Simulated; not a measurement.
Question: MgS (rock salt, Fm-3m) is relaxed with DFT-HSE06 with PAW potentials. What lattice parameters of the conventional cell result?

Answer: a = 5.194 Å.

These are the values of the symmetrised cell.

Question: Is it a metal or does it have a gap at this level?

Answer: A gap of 3.81 eV, direct.

Measured, for comparison: a (Å) 5.188 [static lattice; 0 K; as given in Tamar Goldzak, Xiao Wang, Hong-Zhou Ye et al., The Journal of Chemical Physics (2022), arXiv:2208.04865] against 5.194. The calculation is for a static lattice.

Symmetry was held in the HSE06 relaxation. The hybrid was solved on a coarse mesh, the path and, where they were found, the r²SCAN edge points; its band edges are the extreme levels among these.

Potentials: the later of the program's two PAW sets.
